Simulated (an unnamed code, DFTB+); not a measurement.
4H SiC, band gap

Reference value: 3.26 eV (measured, temperature not stated, no zero-point or thermal correction; as tabulated in Deguchi et al. (2016), arXiv:1512.06930).

```json
[
 {"level (code)": "DFTB cp2k-nonscc (DFTB+)", "value (eV)": "7.46 (direct)", "difference (eV)": "+4.20"},
 {"level (code)": "LDA (unnamed code)", "value (eV)": "2.15 (indirect)", "difference (eV)": "-1.11"},
 {"level (code)": "PBE (unnamed code)", "value (eV)": "2.20 (indirect)", "difference (eV)": "-1.06"},
 {"level (code)": "RPBE (unnamed code)", "value (eV)": "2.22 (indirect)", "difference (eV)": "-1.04"},
 {"level (code)": "r²SCAN (unnamed code)", "value (eV)": "2.57 (indirect)", "difference (eV)": "-0.69"},
 {"level (code)": "B3LYP (VWN-RPA form) (unnamed code)", "value (eV)": "3.82 (indirect)", "difference (eV)": "+0.56"},
 {"level (code)": "HSE06 (unnamed code)", "value (eV)": "3.11 (indirect)", "difference (eV)": "-0.15"},
 {"level (code)": "G0W0@PBE (unnamed code)", "value (eV)": "3.25 ± 0.006 (indirect)", "difference (eV)": "-0.01"},
 {"level (code)": "G0W0@PBE+SOC (unnamed code)", "value (eV)": "3.25 ± 0.006", "difference (eV)": "-0.01"}
]
```

Leaving aside DFTB cp2k-nonscc, which can be fitted to such values or carry a doubt: Nearest, and too close to rank with a margin of 0.23 eV (twice that across the reference) picked here for doubts on the reference and the settings, and for temperature and zero-point motion: G0W0@PBE (-0.01 eV), G0W0@PBE+SOC (-0.01 eV), HSE06 (-0.15 eV). Farthest off: LDA (-1.11 eV), PBE (-1.06 eV), RPBE (-1.04 eV). Within 0.5 eV: HSE06, G0W0@PBE, G0W0@PBE+SOC. Of the density functionals shown, only HSE06 comes within 0.5 eV; the other hybrid, B3LYP, overshoots by 0.56 eV.

Density-functional values are differences of (generalised) Kohn–Sham levels of a static lattice; semilocal ones lie below quasiparticle gaps as a rule. Measured values hold zero-point and thermal shifts unless a correction is named.  A ± on a computed value is a rough bar: the spread of its extrapolation, a floor set from checks against published values, or a statistical error. DFTB cp2k-nonscc: the gap is read on the k mesh or supercell of the run alone and can be too large. DFTB cp2k-nonscc: this tight-binding set is not self-consistent in the charges. Values are at the measured cell. Cutoffs and k meshes differ between the levels. The unnamed code's density-functional and Hartree–Fock values are scalar-relativistic unless marked +SOC, with PAW data made under PBE.

Differences are worked out from the printed values.

The unnamed code is a program for electronic structure.
